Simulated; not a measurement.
# AlB (singlet): trial inputs and their diagnosis at distance B1–Al2 = 3.390 Å

2 inputs are run for AlB (singlet) as typed; the log has to tell whether the result can be used and what must change.

Program: an electronic-structure code, Gaussian basis. Level of theory: the settings change from run to run. These are calculated values, not measurements.

19 further runs of the same task are left out: 1 for a known fault of the program, 13 that didn't finish, 5 set aside as unsound or not needed.

### Step 1. The system

The geometry derives from a PBE0/def2-TZVP stationary point (not a proven minimum). One bond is set to the value named and the two fragments are kept rigid.

2 atoms, charge 0, spin multiplicity 1.

Atoms are counted from 1 here; the program's logs count them from 0.

No contacts short enough for the rule that draws bonds.

### Step 2. Try 1

The input, in.yaml:

```yaml
crystal:
  periodic: [false, false, false]
  atoms:
    - {symbol: B, position_ang: [0.000000, 0.000000, 0.000000]}
    - {symbol: Al, position_ang: [0.000000, 0.000000, 3.390000]}
basis:
  gaussian: {orbitals: cc-pVDZ}
correlation: {active_space: {window: {electrons: 2, orbitals: 2}, states: [{multiplicity: 1, irrep: E1u, weights: [1]}]}}
```

Command:

```bash
> dft run in.yaml --threads 1 --pin off --events-out ev --progress --plain --max-ram 2393MiB
```

The program printed:

```text
Functional definition: HF
  name "HF"
  cite "Fock, Z. Phys. 61, 126 (1930) doi:10.1007/BF01340294"
  parent pbe
  exchange = exact_x
  correlation = 0
570 factors; integrals over basis functions are off by at most 1.2e-7 eV
mean field evaluation 1: about -7248.2202 eV, gradient 4.0e0 eV
mean field evaluation 2: about -7248.2203 eV, gradient 4.0e0 eV
mean field evaluation 4: about -7248.4408 eV, gradient 4.9e-1 eV
mean field evaluation 8: about -7248.4438 eV, gradient 1.3e-4 eV
mean field evaluation 16: about -7235.2579 eV, gradient 2.4e-2 eV
mean field evaluation 32: about -7240.2196 eV, gradient 9.0e0 eV
mean field evaluation 64: about -7231.5009 eV, gradient 7.5e0 eV
mean field -7248.44383652 eV, -266.3753978203 hartree, gradient 1.6e-6 eV, S^2 0.000000; 6 other end points of the search recorded, 0 dependent functions left out
reference -7248.44383652 eV, -266.3753978203 hartree; 9, 9 occupied and 23, 23 virtual orbitals, 570 factors
Error: the irrep E1u is not accepted for these orbitals, which take A1, B1, B2, A2, or 1 to 4
```

It took 0.39 s on 1 thread of Arm Neoverse V1, shared host.

Diagnosis: The run stopped with an error. The symmetry label isn't in the molecule's group. To mend it, name an irrep that the log lists.

### Step 3. Try 2

The input, in.yaml:

```yaml
crystal:
  periodic: [false, false, false]
  atoms:
    - {symbol: B, position_ang: [0.000000, 0.000000, 0.000000]}
    - {symbol: Al, position_ang: [0.000000, 0.000000, 3.390000]}
basis:
  gaussian: {orbitals: STO-3G}
correlation: {active_space: {window: {electrons: 2, orbitals: 2}, places: [1, 2]}}
accuracy: high
```

Launched as before.

The program printed:

```text
Error: invalid value for `correlation.active_space`: name one of window, places and ras
```

Wall time 0.03 s (1 thread of Arm Neoverse V1, shared host).

**Diagnosis.** The run was refused. The active space is defined twice. Fix: keep one definition.

### Step 4. Summary

| try | level | ended | cause | time |
| --- | --- | --- | --- | --- |
| 1 | CASSCF(2,2)/cc-pVDZ | stopped by an error | the symmetry label isn't in the molecule's group | 0.39 s |
| 2 | CASSCF(2,2)/STO-3G | refused | the active space is defined twice | 0.03 s |

1 stopped by an error, 1 refused.
